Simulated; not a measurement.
# LiH₂+ (triplet): wave-function methods side by side at scale of all distances = 1.986, cc-pVQZ

Aim: climb from Hartree-Fock through coupled cluster for LiH₂+ (triplet) at one geometry and basis, and see what each rung misses.

Program: an electronic-structure code, Gaussian basis. Level of theory: cc-pVQZ, core rule «outside noble gas», up to 1 orbitals frozen. These are calculated values, not measurements.

To be run: UHF; CCSD(T) on ROHF; CCSD(T) on UHF; Full CI in the symmetry of the determinant.

22 further runs of the same task are left out: 20 that didn't finish, 2 set aside as unsound or not needed. Runs told in other sessions of the task aren't counted.

## 1. The geometry

The geometry derives from a PBE0/def2-TZVP stationary point (not a proven minimum). All distances are scaled together.

3 atoms, charge 1, spin multiplicity 3.

Atoms are counted from 1 here; the program's logs count them from 0.

No contacts short enough for the rule that draws bonds.

In the tables R marks a restricted open-shell determinant and U an unrestricted one; energies count from the table's Hartree-Fock row.

## 2. UHF

Contents of in.yaml:

```yaml
crystal:
  periodic: [false, false, false]
  atoms:
    - {symbol: Li, position_ang: [0.000000, 0.000000, 0.000000]}
    - {symbol: H, position_ang: [0.000000, 0.000000, -4.513465]}
    - {symbol: H, position_ang: [0.000000, 0.000000, 4.513465]}
basis:
  gaussian: {orbitals: cc-pVQZ}
total_charge: 1
magnetization: {spin_polarized: true, initial_magnetization: 2}
hamiltonian: {xc: hf}
output: {orbitals: {seedname: orbitals}}
```

On the command line:

```bash
dft run in.yaml --threads 1 --pin off --events-out ev --progress --plain --max-ram 2393MiB
```

Output:

```text
Functional definition: HF
  name "HF"
  cite "Fock, Z. Phys. 61, 126 (1930) doi:10.1007/BF01340294"
  parent pbe
  exchange = exact_x
  correlation = 0
318 factors; their error is unknown
mean field evaluation 1: about -224.0561 eV, gradient 2.2e0 eV
mean field evaluation 2: about -224.1329 eV, gradient 8.4e-1 eV
mean field evaluation 4: about -224.1423 eV, gradient 4.6e-2 eV
mean field evaluation 8: about -224.0527 eV, gradient 2.2e0 eV
mean field -224.14233250 eV, -8.2370787903 hartree, gradient 1.2e-5 eV, S^2 2.000000; 0 other end points of the search recorded, 0 dependent functions left out
reference -224.14233250 eV, -8.2370787903 hartree; 3, 1 occupied and 112, 114 virtual orbitals, 318 factors
Total energy: -224.14233250 eV, -8.2370787903 hartree
```

Wall time 0.18 s (1 thread of Arm Neoverse V2, shared host).

From the report: ⟨S²⟩ of the determinant 2.000 (pure triplet: 2.00).

## 3. CCSD(T) on ROHF

Changes to in.yaml since step 2:

```diff
@@ -9,4 +9,4 @@
 total_charge: 1
-magnetization: {spin_polarized: true, initial_magnetization: 2}
-hamiltonian: {xc: hf}
-output: {orbitals: {seedname: orbitals}}
+magnetization: {spin_polarized: false, initial_magnetization: 2}
+correlation: {method: ccsd_t, electrons: outside_noble_gas}
+output: {forces: true}
```

Same command.

Output, shortened:

```text
Functional definition: HF
  name "HF"
  cite "Fock, Z. Phys. 61, 126 (1930) doi:10.1007/BF01340294"
  parent pbe
[...]
626 factors; integrals over basis functions are off by at most 7.4e-4 eV
[...]
mean field -224.14233184 eV, -8.2370787659 hartree, gradient 6.6e-6 eV, S^2 2.000000; 0 other end points of the search recorded, 0 dependent functions left out
1 core orbitals not correlated: weight in the atoms' cores, before any rotation towards them, 1.000 or more for the frozen orbitals, at most 0.000 for the correlated occupied ones
reference -224.14233184 eV, -8.2370787659 hartree; 2, 0 occupied and 112, 114 virtual orbitals, 626 factors
second order -0.00000440 eV of doubles, -0.00000000 eV of singles
cycle   1  -0.00000616 eV  change   -1.8e-6 eV  update   1.3e-4
[...]
cycle   3  -0.00000734 eV  change   -2.7e-9 eV  update   1.6e-6
perturbative correction 0.00000000 eV, 0.0000000000 hartree
[...]
Total energy: -224.14233918 eV, -8.2370790358 hartree
Atom 0 at     0.000000     0.000000     0.000000 Å, force    -0.000000     0.000000    -0.000000 eV/Å
Atom 1 at     0.000000     0.000000    -4.513465 Å, force     0.000000    -0.000000     0.012392 eV/Å
Atom 2 at     0.000000     0.000000     4.513465 Å, force    -0.000000     0.000000    -0.012392 eV/Å
Dipole moment:     0.000000    -0.000000    -0.000000 e Å
```

It took 30 s on 1 thread of Arm Neoverse V2, shared host; peak memory 1.6 GiB.

From the report: correlation 0.0000 eV; T1 0.000; largest double amplitude 0.00.

## 4. CCSD(T) on UHF

Changes to in.yaml since step 3:

```diff
@@ -9,3 +9,3 @@
 total_charge: 1
-magnetization: {spin_polarized: false, initial_magnetization: 2}
+magnetization: {spin_polarized: true, initial_magnetization: 2}
 correlation: {method: ccsd_t, electrons: outside_noble_gas}
```

Launched as before.

Output, shortened:

```text
Functional definition: HF
  name "HF"
  cite "Fock, Z. Phys. 61, 126 (1930) doi:10.1007/BF01340294"
  parent pbe
[...]
626 factors; integrals over basis functions are off by at most 7.4e-4 eV
[...]
mean field -224.14233184 eV, -8.2370787659 hartree, gradient 1.1e-6 eV, S^2 2.000000; 0 other end points of the search recorded, 0 dependent functions left out
1 core orbitals not correlated: weight in the atoms' cores, before any rotation towards them, 1.000 or more for the frozen orbitals, at most 0.000 for the correlated occupied ones
reference -224.14233184 eV, -8.2370787659 hartree; 2, 0 occupied and 112, 114 virtual orbitals, 626 factors
second order -0.00000440 eV of doubles, -0.00000000 eV of singles
cycle   1  -0.00000616 eV  change   -1.8e-6 eV  update   1.3e-4
[...]
cycle   3  -0.00000734 eV  change   -2.7e-9 eV  update   1.6e-6
perturbative correction 0.00000000 eV, 0.0000000000 hartree
[...]
Total energy: -224.14233918 eV, -8.2370790358 hartree
Atom 0 at     0.000000     0.000000     0.000000 Å, force     0.000000    -0.000000    -0.000000 eV/Å
Atom 1 at     0.000000     0.000000    -4.513465 Å, force     0.000000    -0.000000     0.012392 eV/Å
Atom 2 at     0.000000     0.000000     4.513465 Å, force    -0.000000     0.000000    -0.012392 eV/Å
Dipole moment:     0.000000    -0.000000    -0.000000 e Å
```

It took 27 s on 1 thread of Arm Neoverse V2, shared host; peak memory 1.6 GiB.

From the report: ⟨S²⟩ of the determinant 2.000 (pure triplet: 2.00); correlation 0.0000 eV; T1 0.000; largest double amplitude 0.00.

## 5. Full CI in the symmetry of the determinant

Contents of in.yaml:

```yaml
crystal:
  periodic: [false, false, false]
  atoms:
    - {symbol: Li, position_ang: [0.000000, 0.000000, 0.000000]}
    - {symbol: H, position_ang: [0.000000, 0.000000, -4.513465]}
    - {symbol: H, position_ang: [0.000000, 0.000000, 4.513465]}
basis:
  gaussian: {orbitals: cc-pVQZ, occupation: {up: {"Ag": 2, "B1u": 1}, down: {"Ag": 1}}}
total_charge: 1
magnetization: {spin_polarized: false, initial_magnetization: 2}
correlation: {method: fci, electrons: outside_noble_gas}
```

The command is unchanged.

Output:

```text
Functional definition: HF
  name "HF"
  cite "Fock, Z. Phys. 61, 126 (1930) doi:10.1007/BF01340294"
  parent pbe
  exchange = exact_x
  correlation = 0
1180 factors; integrals over basis functions are off by at most 1.8e-7 eV
mean field evaluation 1: about -223.7502 eV, gradient 4.7e0 eV
mean field evaluation 2: about -224.1401 eV, gradient 3.7e-1 eV
mean field evaluation 4: about -224.1423 eV, gradient 1.8e-3 eV
mean field -224.14233205 eV, -8.2370787736 hartree, gradient 5.9e-6 eV, S^2 2.000000; 0 other end points of the search recorded, 0 dependent functions left out
mean field evaluation 8: about -224.0527 eV, gradient 2.2e0 eV
1 core orbitals not correlated: weight in the atoms' cores, before any rotation towards them, 1.000 or more for the frozen orbitals, at most 0.000 for the correlated occupied ones
reference -224.14233205 eV, -8.2370787736 hartree; 2, 0 occupied and 112, 114 virtual orbitals, 1180 factors
Error: with vectors over 1944 determinants and the model space of their search the run needs 2.96 GiB of the host's memory, and 2.33 GiB are given
refused for memory
```

It took 4.5 s on 1 thread of Arm Neoverse V2, shared host; peak memory 0.61 GiB.

The run was refused for memory; it gives no energy for the table.

## 6. Misses and costs

Rows without a time are mean-field rows or come out of runs for another level: lower rungs of the coupled-cluster runs, or the Hartree-Fock search. The times of RCCSD(T), UCCSD(T) include forces.

Differences are taken before rounding.

```tsv
method	energy from the lowest ROHF (meV)	from RCCSD(T) (meV)	time
ROHF	0.00	+0.01	
UHF	0.00	+0.01	
RMP2	0.00	0.00	
UMP2	0.00	0.00	
RCCSD	-0.01	0.00	
UCCSD	-0.01	0.00	
RCCSD(T)	-0.01	0	30 s
UCCSD(T)	-0.01	0.00	27 s
```

## 7. Outcome

| quantity | value |
| --- | --- |
| RCCSD(T) from the ROHF energy | 0.0000 eV |
| RMP2 from RCCSD(T) | 0.00 meV |
| UMP2 from RCCSD(T) | 0.00 meV |
| RCCSD from RCCSD(T) | 0.00 meV |
| UCCSD(T) from RCCSD(T) | 0.00 meV |
| T1 diagnostic | 0.000 |

What this shows: UCCSD(T) misses by 0.00 meV, 0.0 % of the correlation energy. With two correlated electrons CCSD is exact in the basis.
